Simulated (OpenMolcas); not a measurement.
# SF2 (sulfur difluoride) at BLYP/def2-TZVP

We compute energy and gradient of SF2 (sulfur difluoride). 

The calculation is run with OpenMolcas 26.06.

### Step 1. The structure to begin with

SF2: 3 atoms, total charge 0, spin state singlet. SMILES: `FSF`. The shape is that of a PBE0-D4/def2-TZVP optimisation.

Bond lengths: F1–S2 1.590 Å, S2–F3 1.590 Å. Angles: F1–S2–F3 98.6°.

### Step 2. Energy and gradient at BLYP/def2-TZVP

Contents of geom.xyz:

```xyz
3

F      0.440140     1.116450     0.365400
S     -0.601990     0.126530    -0.315250
F      0.161840    -1.242970    -0.050150
```

Contents of calc.input:

```
* F2S Kohn-Sham DFT

&GATEWAY
 BasLib = $CurrDir
 Coord = geom.xyz
 Basis = def2-TZVP
 Group = NoSym

&SEWARD
 GridInput
 Grid=UltraFine
 End of Grid

&SCF
 KSDFT = BLYP
 Thresholds = 1e-10 1e-07 1e-07 1e-05
 PrOrbitals = 1 2

&ALASKA
```

The basis set def2-TZVP is read from a file made from the Basis Set Exchange's data (not shown).

Run with:

```bash
$ export MOLCAS_MEM=1860
$ pymolcas calc.input > calc.log
```

**Question.** What will come out? Wanted: total energy; dipole moment; HOMO energy; LUMO energy; HOMO–LUMO gap; largest force on an atom.

Answer, from the run:

Level: BLYP/def2-TZVP.

| quantity | value |
| --- | --- |
| total energy | -597.92671 Eh |
| dipole moment | 0.99 D |
| HOMO energy | -5.57 eV |
| LUMO energy | -2.63 eV |
| HOMO–LUMO gap | 2.93 eV |
| largest force on an atom | 1.625 eV/Å |

**Reading.** The largest force is 1.63 eV/Å: the shape isn't a stationary point for this species at this level. Experiment gives 1.05 D for the dipole moment (NIST CCCBDB), so the computed value is 0.06 D (6 %) too low.

**Sources of the measured values.**

From NIST CCCBDB, for the gas: dipole moment 1.05 D.

The OpenMolcas run behind this (3 atoms in its input) took 21 s on one thread of Arm Neoverse V1. The host was shared with other jobs.
